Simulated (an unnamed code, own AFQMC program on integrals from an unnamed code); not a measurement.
# CH₂Si (singlet): quantum Monte Carlo beside coupled cluster at scale of all distances = 1.769, cc-pVDZ

Aim: compute CH₂Si (singlet) with auxiliary-field quantum Monte Carlo on the same integrals as coupled cluster, and set the energies side by side.

Program: unnamed code, Gaussian basis, and an in-house AFQMC program on its integrals; all values are calculated. Level of theory: cc-pVDZ, frozen cores. These are calculated values, not measurements.

The runs, in order: PBE (unrestricted); r2SCAN (unrestricted); PBE0 (unrestricted); B3LYP (unrestricted); wB97M-V (unrestricted); B2PLYP (unrestricted); CCSD(T) on RHF; CCSDT(Q) on RHF; Phaseless AFQMC, single-determinant trial on RHF; UHF; CCSD(T) on UHF; CCSDT(Q) on UHF; Phaseless AFQMC, single-determinant trial on UHF.

5 further runs of the same task are left out: 5 that didn't finish.

**1. The geometry**

The geometry derives from a PBE0/def2-TZVP stationary point (not a proven minimum). All distances are scaled together.

4 atoms, charge 0, spin multiplicity 1.

Atoms are counted from 1 here; the program's logs count them from 0.

No contacts short enough for the rule that draws bonds.

**2. PBE (unrestricted)**

in.yaml

```yaml
crystal:
  periodic: [false, false, false]
  atoms:
    - {symbol: Si, position_ang: [0.000000, 0.000000, 1.053742]}
    - {symbol: C, position_ang: [0.000000, 0.000000, -1.956972]}
    - {symbol: H, position_ang: [0.000000, -1.608509, -3.021146]}
    - {symbol: H, position_ang: [0.000000, 1.608509, -3.021146]}
basis:
  gaussian: {orbitals: cc-pVDZ}
magnetization: {spin_polarized: true, initial_magnetization: 0}
hamiltonian: {xc: {name: PBE}}
output: {orbitals: {seedname: orbitals}}
```

Run with:

```console
$ dft run in.yaml --threads 1 --pin off --events-out ev --progress --plain --max-ram 1382MiB
```

What it wrote:

```text
Functional definition: PBE
  name "PBE"
  cite "Perdew, Burke & Ernzerhof, Phys. Rev. Lett. 77, 3865 (1996) doi:10.1103/PhysRevLett.77.3865"
  parent pbe
  parameter kappa = 0.804
  parameter beta = 0.06672455060314922
  exchange = pbe_x(kappa = kappa, mu = beta*pi^2/3)
  correlation = pbe_c(beta = beta)
534 factors; their error is unknown
mean field evaluation 1: about -8907.8060 eV, gradient 4.4e1 eV
mean field evaluation 2: about -8762.5298 eV, gradient 8.4e1 eV
mean field evaluation 4: about -8914.0552 eV, gradient 2.7e1 eV
mean field evaluation 8: about -8915.9852 eV, gradient 3.3e1 eV
mean field evaluation 16: about -8928.6733 eV, gradient 1.7e-3 eV
mean field evaluation 32: about -8929.0793 eV, gradient 2.6e-2 eV
mean field evaluation 64: about -8929.2138 eV, gradient 1.1e-1 eV
mean field evaluation 96: about -8928.7691 eV, gradient 2.8e0 eV
mean field evaluation 128: about -8928.5295 eV, gradient 1.5e-1 eV
mean field evaluation 160: about -8927.6982 eV, gradient 6.6e0 eV
mean field evaluation 192: about -8929.1906 eV, gradient 4.4e-1 eV
mean field evaluation 224: about -8928.7813 eV, gradient 1.9e0 eV
mean field -8929.21721659 eV, -328.1426802689 hartree, gradient 2.8e-6 eV, S^2 1.036788; 18 other end points of the search recorded, 0 dependent functions left out
reference -8929.21725151 eV, -328.1426815521 hartree; 11, 11 occupied and 31, 31 virtual orbitals, 534 factors
Total energy: -8929.21725151 eV, -328.1426815521 hartree
```

Wall time 10 s (1 thread of AMD EPYC 7R43 (Zen 3), shared host).

From the report: ⟨S²⟩ of the determinant 1.037 (pure singlet: 0.00). The determinant is far from a pure spin state, so its energy mixes those of several spin states (harmless only where they are near-degenerate, as at dissociation).

**3. r2SCAN (unrestricted)**

in.yaml, as its differences from that of step 2:

```diff
@@ -10,3 +10,2 @@
 magnetization: {spin_polarized: true, initial_magnetization: 0}
-hamiltonian: {xc: {name: PBE}}
-output: {orbitals: {seedname: orbitals}}
+hamiltonian: {xc: {name: r2SCAN}}
```

Same command.

What it wrote, shortened:

```text
Functional definition: r2SCAN
  name "r2SCAN"
  cite "Furness, Kaplan, Ning, Perdew & Sun, J. Phys. Chem. Lett. 11, 8208 (2020) doi:10.1021/acs.jpclett.0c02405"
  cite "Furness, Kaplan, Ning, Perdew & Sun, J. Phys. Chem. Lett. 11, 9248 (2020) doi:10.1021/acs.jpclett.0c03077"
  parent r2scan
[...]
534 factors; their error is unknown
[...]
mean field -8932.90019252 eV, -328.2780271381 hartree, gradient 8.0e-6 eV, S^2 1.408120; 18 other end points of the search recorded, 0 dependent functions left out
reference -8932.90020454 eV, -328.2780275795 hartree; 11, 11 occupied and 31, 31 virtual orbitals, 534 factors
Total energy: -8932.90020454 eV, -328.2780275795 hartree
```

Run time: 25 s. Hardware: 1 thread of AMD EPYC 7R43 (Zen 3), shared host.

From the report: ⟨S²⟩ of the determinant 1.408 (pure singlet: 0.00). The determinant is far from a pure spin state, so its energy mixes those of several spin states (harmless only where they are near-degenerate, as at dissociation).

**4. PBE0 (unrestricted)**

in.yaml, as its differences from that of step 3:

```diff
@@ -10,2 +10,3 @@
 magnetization: {spin_polarized: true, initial_magnetization: 0}
-hamiltonian: {xc: {name: r2SCAN}}
+hamiltonian: {xc: {name: PBE0}}
+output: {orbitals: {seedname: orbitals}}
```

The command is unchanged.

What it wrote, shortened:

```text
Functional definition: PBE0
  name "PBE0"
  cite "Adamo & Barone, J. Chem. Phys. 110, 6158 (1999) doi:10.1063/1.478522"
  cite "Perdew, Burke & Ernzerhof, Phys. Rev. Lett. 77, 3865 (1996) doi:10.1103/PhysRevLett.77.3865"
  parent pbe
[...]
408 factors; integrals over basis functions are off by at most 5.7e-4 eV
[...]
mean field -8929.28896941 eV, -328.1453171363 hartree, gradient 5.5e-6 eV, S^2 1.369962; 15 other end points of the search recorded, 0 dependent functions left out
reference -8929.28899737 eV, -328.1453181641 hartree; 11, 11 occupied and 31, 31 virtual orbitals, 408 factors
Total energy: -8929.28899737 eV, -328.1453181641 hartree
```

Run time: 12 s. Hardware: 1 thread of AMD EPYC 7R43 (Zen 3), shared host.

From the report: ⟨S²⟩ of the determinant 1.370 (pure singlet: 0.00). The determinant is far from a pure spin state, so its energy mixes those of several spin states (harmless only where they are near-degenerate, as at dissociation).

**5. B3LYP (unrestricted)**

in.yaml, as its differences from that of step 4:

```diff
@@ -10,3 +10,2 @@
 magnetization: {spin_polarized: true, initial_magnetization: 0}
-hamiltonian: {xc: {name: PBE0}}
-output: {orbitals: {seedname: orbitals}}
+hamiltonian: {xc: {name: B3LYP}}
```

Launched as before.

What it wrote, shortened:

```text
Functional definition: B3LYP
  name "B3LYP"
  cite "Stephens, Devlin, Chabalowski & Frisch, J. Phys. Chem. 98, 11623 (1994) doi:10.1021/j100096a001"
  cite "Becke, Phys. Rev. A 38, 3098 (1988) doi:10.1103/PhysRevA.38.3098"
  cite "Lee, Yang & Parr, Phys. Rev. B 37, 785 (1988) doi:10.1103/PhysRevB.37.785"
  cite "Vosko, Wilk & Nusair, Can. J. Phys. 58, 1200 (1980) doi:10.1139/p80-159"
[...]
408 factors; integrals over basis functions are off by at most 5.7e-4 eV
[...]
mean field -8934.99172391 eV, -328.3548894989 hartree, gradient 6.9e-6 eV, S^2 1.208479; 11 other end points of the search recorded, 0 dependent functions left out
reference -8934.99197534 eV, -328.3548987388 hartree; 11, 11 occupied and 31, 31 virtual orbitals, 408 factors
Total energy: -8934.99197534 eV, -328.3548987388 hartree
```

Wall time 10 s (1 thread of AMD EPYC 7R43 (Zen 3), shared host).

From the report: ⟨S²⟩ of the determinant 1.208 (pure singlet: 0.00). The determinant is far from a pure spin state, so its energy mixes those of several spin states (harmless only where they are near-degenerate, as at dissociation).

**6. wB97M-V (unrestricted)**

in.yaml, as its differences from that of step 5:

```diff
@@ -10,2 +10,3 @@
 magnetization: {spin_polarized: true, initial_magnetization: 0}
-hamiltonian: {xc: {name: B3LYP}}
+hamiltonian: {xc: {name: wB97M-V}}
+output: {orbitals: {seedname: orbitals}}
```

The command is unchanged.

What it wrote, shortened:

```text
Functional definition: wB97M-V
  name "wB97M-V"
  cite "Mardirossian & Head-Gordon, J. Chem. Phys. 144, 214110 (2016) doi:10.1063/1.4952647"
  cite "Becke, J. Chem. Phys. 107, 8554 (1997) doi:10.1063/1.475007"
  cite "Vydrov & Van Voorhis, J. Chem. Phys. 133, 244103 (2010) doi:10.1063/1.3521275"
  # Of w^i u^j: cxij and so on, Table III.
[...]
  gx(w, u) = 1 - cx + cx01*u + cx10*w
  gss(w, u) = css00 + css04*u^4 + css10*w + css20*w^2 + css43*w^4*u^3
  gos(w, u) = cos00 + cos10*w + (cos20 + cos21*u)*w^2 + (cos60 + cos61*u)*w^6
[...]
      + integral(e_c_pw_mod_opposite_spin*gos(b97_w_opposite, b97_u_opposite)) + vv10(b, c)
408 factors; integrals over basis functions are off by at most 5.7e-4 eV
142 factors; integrals over basis functions are off by at most 2.3e-5 eV
[...]
mean field -8932.50149625 eV, -328.2633753202 hartree, gradient 1.6e-6 eV, S^2 1.335682; 13 other end points of the search recorded, 0 dependent functions left out
reference -8932.50153304 eV, -328.2633766723 hartree; 11, 11 occupied and 31, 31 virtual orbitals, 408 factors
Total energy: -8932.50153304 eV, -328.2633766723 hartree
```

It took 48 s on 1 thread of AMD EPYC 7R43 (Zen 3), shared host.

From the report: ⟨S²⟩ of the determinant 1.336 (pure singlet: 0.00). The determinant is far from a pure spin state, so its energy mixes those of several spin states (harmless only where they are near-degenerate, as at dissociation).

**7. B2PLYP (unrestricted)**

in.yaml, as its differences from that of step 6:

```diff
@@ -10,3 +10,3 @@
 magnetization: {spin_polarized: true, initial_magnetization: 0}
-hamiltonian: {xc: {name: wB97M-V}}
-output: {orbitals: {seedname: orbitals}}
+hamiltonian: {xc: {name: B2PLYP}}
+correlation: {electrons: outside_noble_gas}
```

Launched as before.

What it wrote, shortened:

```text
Functional definition: B2PLYP
  name "B2PLYP"
  cite "Grimme, J. Chem. Phys. 124, 034108 (2006) doi:10.1063/1.2148954"
  cite "Becke, Phys. Rev. A 38, 3098 (1988) doi:10.1103/PhysRevA.38.3098"
  cite "Lee, Yang & Parr, Phys. Rev. B 37, 785 (1988) doi:10.1103/PhysRevB.37.785"
[...]
408 factors; integrals over basis functions are off by at most 5.7e-4 eV
[...]
mean field -8927.76366528 eV, -328.0892632435 hartree, gradient 3.4e-10 eV, S^2 2.013063; 18 other end points of the search recorded, 0 dependent functions left out
6 core orbitals not correlated: weight in the atoms' cores, before any rotation towards them, 1.000 or more for the frozen orbitals, at most 0.000 for the correlated occupied ones
reference -8927.76382956 eV, -328.0892692805 hartree; 5, 5 occupied and 31, 31 virtual orbitals, 408 factors
second order -5.19700626 eV of doubles, -0.00000000 eV of singles
Total energy: -8929.16702125 eV, -328.1408356240 hartree
```

It took 21 s on 1 thread of AMD EPYC 7R43 (Zen 3), shared host.

From the report: ⟨S²⟩ of the determinant 2.013 (pure singlet: 0.00). The determinant is far from a pure spin state, so its energy mixes those of several spin states (harmless only where they are near-degenerate, as at dissociation).

**8. CCSD(T) on RHF**

in.yaml, as its differences from that of step 7:

```diff
@@ -9,4 +9,3 @@
   gaussian: {orbitals: cc-pVDZ}
-magnetization: {spin_polarized: true, initial_magnetization: 0}
-hamiltonian: {xc: {name: B2PLYP}}
-correlation: {electrons: outside_noble_gas}
+magnetization: {spin_polarized: false}
+correlation: {method: ccsd_t, electrons: outside_noble_gas, hamiltonian_folder: ham}
```

The command is unchanged.

What it wrote, shortened:

```text
Functional definition: HF
  name "HF"
  cite "Fock, Z. Phys. 61, 126 (1930) doi:10.1007/BF01340294"
  parent pbe
[...]
408 factors; integrals over basis functions are off by at most 5.7e-4 eV
[...]
mean field -8909.78497198 eV, -327.4285584510 hartree, gradient 1.0e-6 eV, S^2 0.000000; 16 other end points of the search recorded, 0 dependent functions left out; unrestricted orbitals would lower it
[...]
determinant -8909.78497198 eV, -327.4285584510 hartree, with singles and doubles -8917.66632538 eV, -327.7181928465 hartree
determinant -8909.57532039 eV, -327.4208538971 hartree, with singles and doubles -8917.25038891 eV, -327.7029074632 hartree
determinant -8908.96219040 eV, -327.3983217858 hartree, with singles and doubles -8916.78474636 eV, -327.6857954149 hartree
determinant -8902.26032069 eV, -327.1520326164 hartree, with singles and doubles -8912.79825747 eV, -327.5392946504 hartree
determinant -8909.78497198 eV, -327.4285584510 hartree, with singles and doubles -8917.77819325 eV, -327.7223039149 hartree
determinant -8909.57532039 eV, -327.4208538971 hartree, with singles and doubles -8917.32252802 eV, -327.7055585265 hartree
[...]
unrestricted determinant -8913.20967497 eV, -327.5544139647 hartree, S^2 2.6800
6 core orbitals not correlated: weight in the atoms' cores, before any rotation towards them, 1.000 or more for the frozen orbitals, at most 0.000 for the correlated occupied ones
reference -8909.78497198 eV, -327.4285584510 hartree; 5, 5 occupied and 31, 31 virtual orbitals, 408 factors
second order -5.80549097 eV of doubles, -0.00000000 eV of singles
cycle   1  -7.99322858 eV  change   -7.3e-6 eV  update   4.4e-6
[...]
cycle   3  -7.99323776 eV  change   -4.0e-6 eV  update   2.1e-6
perturbative correction -1.01264427 eV, -0.0372139905 hartree
Total energy: -8918.79085401 eV, -327.7595185112 hartree
```

Run time: 7.5 s. Hardware: 1 thread of AMD EPYC 7R43 (Zen 3), shared host.

From the report: correlation -9.0059 eV; T1 0.149; largest double amplitude 0.23.

This run also writes the integrals to the folder ham.

**9. CCSDT(Q) on RHF**

in.yaml, as its differences from that of step 8:

```diff
@@ -10,2 +10,2 @@
 magnetization: {spin_polarized: false}
-correlation: {method: ccsd_t, electrons: outside_noble_gas, hamiltonian_folder: ham}
+correlation: {method: ccsdt_q, electrons: outside_noble_gas}
```

Same command.

What it wrote, shortened:

```text
Functional definition: HF
  name "HF"
  cite "Fock, Z. Phys. 61, 126 (1930) doi:10.1007/BF01340294"
  parent pbe
[...]
775 factors; integrals over basis functions are off by at most 2.3e-7 eV
[...]
mean field -8909.78502756 eV, -327.4285604935 hartree, gradient 1.1e-6 eV, S^2 0.000000; 16 other end points of the search recorded, 0 dependent functions left out; unrestricted orbitals would lower it
[...]
determinant -8909.78502756 eV, -327.4285604935 hartree, with singles and doubles -8917.66639386 eV, -327.7181953630 hartree
determinant -8909.57536881 eV, -327.4208556767 hartree, with singles and doubles -8917.25045735 eV, -327.7029099780 hartree
determinant -8908.96223513 eV, -327.3983234294 hartree, with singles and doubles -8916.78480832 eV, -327.6857976921 hartree
determinant -8902.26041650 eV, -327.1520361374 hartree, with singles and doubles -8912.79839144 eV, -327.5392995737 hartree
determinant -8909.78502756 eV, -327.4285604935 hartree, with singles and doubles -8917.77825903 eV, -327.7223063322 hartree
determinant -8909.57536881 eV, -327.4208556767 hartree, with singles and doubles -8917.32259681 eV, -327.7055610544 hartree
[...]
unrestricted determinant -8913.20973386 eV, -327.5544161286 hartree, S^2 2.6800
6 core orbitals not correlated: weight in the atoms' cores, before any rotation towards them, 1.000 or more for the frozen orbitals, at most 0.000 for the correlated occupied ones
reference -8909.78502756 eV, -327.4285604935 hartree; 5, 5 occupied and 31, 31 virtual orbitals, 775 factors
second order -5.80555057 eV of doubles, -0.00000000 eV of singles
cycle   1  -6.69247099 eV  change   -8.9e-1 eV  update   2.0e-1
[...]
cycle  51  -9.12530653 eV  change    2.4e-8 eV  update   1.7e-7
perturbative correction -1.93814326 eV, -0.0712254509 hartree
WARN: the results are in doubt because among natural orbitals full CI differs from the method by +0.509 eV
Total energy: -8920.84847734 eV, -327.8351347740 hartree
In doubt: among natural orbitals full CI differs from the method by +0.509 eV
```

Run time: 18 s. Hardware: 1 thread of AMD EPYC 7R43 (Zen 3), shared host.

From the report: correlation -11.0634 eV; T1 0.295; largest double amplitude 0.98. The program marks this result as in doubt; its last lines say why.

**10. Phaseless AFQMC, single-determinant trial on RHF**

It reads the integrals that the CCSD(T) run on this determinant wrote.

Run with:

```console
$ afqmc ham --method phaseless --trial hf --walkers 120 --populations 1 --least-time 40 --time-step 0.005 --steps-per-block 20 --equilibration-blocks 160 --max-blocks 600 --target-error 0.00228 --factor-cut 1e-05 --seed 7878 --taylor-order 6
```

What it wrote:

```text
orbitals 36  electrons 5 5  factors 233 of 408
reference energy -327.42855845 Eh
CCSD correlation -0.29374590 Eh in 24 cycles, weight of the determinant in the CISD state 0.4873
energy of the start -327.428559 Eh
 block  time / (1/Eh)  mean weight  energy / Eh
     1     0.100  1.0013  -327.460667
     2     0.200  1.0015  -327.489504
     3     0.300  1.0016  -327.519442
     4     0.400  0.9993  -327.542566
     5     0.500  1.0013  -327.564846
     6     0.600  1.0000  -327.581156
     7     0.700  1.0003  -327.605137
     8     0.800  1.0006  -327.595705
     9     0.900  0.9992  -327.614832
    10     1.000  1.0003  -327.617635
    20     2.000  1.0014  -327.676114
    39     3.900  1.0002  -327.700351
    58     5.800  0.9996  -327.682521
    77     7.700  0.9999  -327.709339
    96     9.600  0.9992  -327.663617
   115    11.500  1.0026  -327.706199
   134    13.400  1.0019  -327.824359
   153    15.300  1.0021  -327.720807
   172    17.200  0.9989  -327.717478
   191    19.100  0.9987  -327.676076
   210    21.000  1.0001  -327.735460
   229    22.900  1.0012  -327.771583
   248    24.800  0.9996  -327.707320
   267    26.700  1.0022  -327.781533
   286    28.600  1.0000  -327.736742
   305    30.500  0.9993  -327.714978
   324    32.400  0.9986  -327.680867
   343    34.300  1.0011  -327.714903
   362    36.200  0.9981  -327.719091
   381    38.100  1.0018  -327.981748
   400    40.000  1.0001  -327.715202
   419    41.900  1.0008  -327.685108
   438    43.800  0.9993  -327.677855
   457    45.700  0.9999  -327.687610
   476    47.600  0.9968  -327.734130
   495    49.500  0.9982  -327.754576
   514    51.400  0.9993  -327.755229
   533    53.300  0.9987  -327.713934
   552    55.200  0.9986  -327.709887
   571    57.100  0.9994  -327.689987
   590    59.000  1.0006  -327.727166
   609    60.900  1.0009  -327.759675
   628    62.800  1.0019  -327.735277
   647    64.700  1.0047  -327.909406
   666    66.600  1.0019  -327.731413
   685    68.500  0.9988  -327.719063
   704    70.400  1.0002  -327.703889
   723    72.300  0.9975  -327.721474
   742    74.200  1.0007  -327.790956
blocks merged  error / Eh  count
     1  0.001748  600
     2  0.002332  300
     4  0.003087  150
     8  0.003855  75
    16  0.004996  37
    32  0.005425  18
    64  0.005353  9
energy -327.734577 +/- 0.005425 Eh
```

Energy -8918.1122 ± 0.1476 eV. Caveats: constraint bias not in the error; error above the target.

**11. UHF**

in.yaml, as its differences from that of step 9:

```diff
@@ -9,3 +9,4 @@
   gaussian: {orbitals: cc-pVDZ}
-magnetization: {spin_polarized: false}
-correlation: {method: ccsdt_q, electrons: outside_noble_gas}
+magnetization: {spin_polarized: true, initial_magnetization: 0}
+hamiltonian: {xc: hf}
+output: {orbitals: {seedname: orbitals}}
```

Run with:

```console
$ dft run in.yaml --threads 1 --pin off --events-out ev --progress --plain --max-ram 1382MiB
```

What it wrote, shortened:

```text
Functional definition: HF
  name "HF"
  cite "Fock, Z. Phys. 61, 126 (1930) doi:10.1007/BF01340294"
  parent pbe
[...]
408 factors; integrals over basis functions are off by at most 5.7e-4 eV
[...]
mean field -8913.20967497 eV, -327.5544139648 hartree, gradient 2.6e-6 eV, S^2 2.679996; 12 other end points of the search recorded, 0 dependent functions left out
reference -8913.20967497 eV, -327.5544139648 hartree; 11, 11 occupied and 31, 31 virtual orbitals, 408 factors
Total energy: -8913.20967497 eV, -327.5544139648 hartree
```

Wall time 4.4 s (1 thread of AMD EPYC 7R43 (Zen 3), shared host).

From the report: ⟨S²⟩ of the determinant 2.680 (pure singlet: 0.00). The determinant is far from a pure spin state, so its energy mixes those of several spin states (harmless only where they are near-degenerate, as at dissociation).

**12. CCSD(T) on UHF**

in.yaml, as its differences from that of step 11:

```diff
@@ -10,3 +10,2 @@
 magnetization: {spin_polarized: true, initial_magnetization: 0}
-hamiltonian: {xc: hf}
-output: {orbitals: {seedname: orbitals}}
+correlation: {method: ccsd_t, electrons: outside_noble_gas, hamiltonian_folder: ham}
```

Launched as before.

What it wrote, shortened:

```text
Functional definition: HF
  name "HF"
  cite "Fock, Z. Phys. 61, 126 (1930) doi:10.1007/BF01340294"
  parent pbe
[...]
408 factors; integrals over basis functions are off by at most 5.7e-4 eV
[...]
mean field -8913.20967497 eV, -327.5544139648 hartree, gradient 2.6e-6 eV, S^2 2.679996; 103 other end points of the search recorded, 0 dependent functions left out
determinant -8913.20967497 eV, -327.5544139648 hartree, with singles and doubles -8918.09811989 eV, -327.7340610020 hartree
determinant -8913.17061917 eV, -327.5529786905 hartree, with singles and doubles -8918.12512588 eV, -327.7350534538 hartree
determinant -8913.04962512 eV, -327.5485322412 hartree, with singles and doubles -8918.01924681 eV, -327.7311624698 hartree
determinant -8913.04758563 eV, -327.5484572913 hartree, with singles and doubles -8918.03060775 eV, -327.7315799767 hartree
[...]
determinant -8910.99215708 eV, -327.4729216852 hartree, with singles and doubles -8918.24806536 eV, -327.7395713964 hartree
determinant -8910.56545838 eV, -327.4572407974 hartree, with singles and doubles -8917.91771521 eV, -327.7274312523 hartree
determinant -8910.50054454 eV, -327.4548552576 hartree, with singles and doubles -8917.83562778 eV, -327.7244145949 hartree
6 core orbitals not correlated: weight in the atoms' cores, before any rotation towards them, 1.000 or more for the frozen orbitals, at most 0.000 for the correlated occupied ones
reference -8911.75607085 eV, -327.5009949984 hartree; 5, 5 occupied and 31, 31 virtual orbitals, 408 factors
second order -4.82483560 eV of doubles, -0.00000000 eV of singles
cycle   1  -6.59705379 eV  change   -6.4e-6 eV  update   7.9e-6
perturbative correction -0.39491295 eV, -0.0145127834 hartree
WARN: the results are in doubt because among natural orbitals full CI differs from the method by -0.156 eV
Total energy: -8918.74803759 eV, -327.7579450369 hartree
In doubt: among natural orbitals full CI differs from the method by -0.156 eV
```

Wall time 67 s (1 thread of AMD EPYC 7R43 (Zen 3), shared host).

From the report: ⟨S²⟩ of the determinant 1.754 (pure singlet: 0.00); correlation -6.9920 eV; T1 0.060; largest double amplitude 0.16. The determinant is far from a pure spin state, so its energy mixes those of several spin states (harmless only where they are near-degenerate, as at dissociation). The program marks this result as in doubt; its last lines say why.

This run also writes the integrals to the folder ham.

(Part 1 of 2 ends here.)
